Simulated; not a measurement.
Zinc-blende CuBr was calculated with LDA (PAW).

Run with plane-wave cutoff 520 eV, 10×10×10 k mesh, Fermi–Dirac smearing 0.01 eV, no spin polarisation, scalar-relativistic PAW data made under PBE.

Results at a series of volumes:

```json
[
 {"V (Å³/atom)": "19.582", "E − E_lowest (meV/atom)": "17.00", "P (GPa)": "4.64"},
 {"V (Å³/atom)": "19.999", "E − E_lowest (meV/atom)": "7.23", "P (GPa)": "2.90"},
 {"V (Å³/atom)": "20.416", "E − E_lowest (meV/atom)": "1.73", "P (GPa)": "1.36"},
 {"V (Å³/atom)": "20.832", "E − E_lowest (meV/atom)": "0.00", "P (GPa)": "0.00"},
 {"V (Å³/atom)": "21.249", "E − E_lowest (meV/atom)": "1.61", "P (GPa)": "-1.21"},
 {"V (Å³/atom)": "21.666", "E − E_lowest (meV/atom)": "6.18", "P (GPa)": "-2.28"},
 {"V (Å³/atom)": "22.082", "E − E_lowest (meV/atom)": "13.37", "P (GPa)": "-3.23"}
]
```

### Question
Estimate the bulk modulus from the pressures at 20.416 and 21.249 Å³/atom, and compare it with a fit to all energies.

### Answer
B = −V dP/dV. Between V = 20.416 and 21.249 Å³/atom, dP/dV = (-1.21 − (1.36))/(21.249 − 20.416) = -3.09 GPa per Å³/atom; at the midpoint 20.832 Å³/atom this gives B ≈ 64.3 GPa. The third-order Birch–Murnaghan fit gives V0 = 20.831 Å³/atom, B0 = 64.2 GPa, B′ = 5.1, which lies within 1 % of that estimate.

Measured, for comparison: bulk modulus 36.6 GPa (temperature not stated, no zero-point or thermal correction; as tabulated in Gopakumar et al. (2017), arXiv:1612.07068); equilibrium volume per atom 22.86 Å³/atom (low temperature, extrapolated to low temperature; as tabulated in arXiv:1206.3780). Computed less measured: bulk modulus +75 %, equilibrium volume per atom -8.9 %.

The computed numbers hold no vibrational or temperature effects.
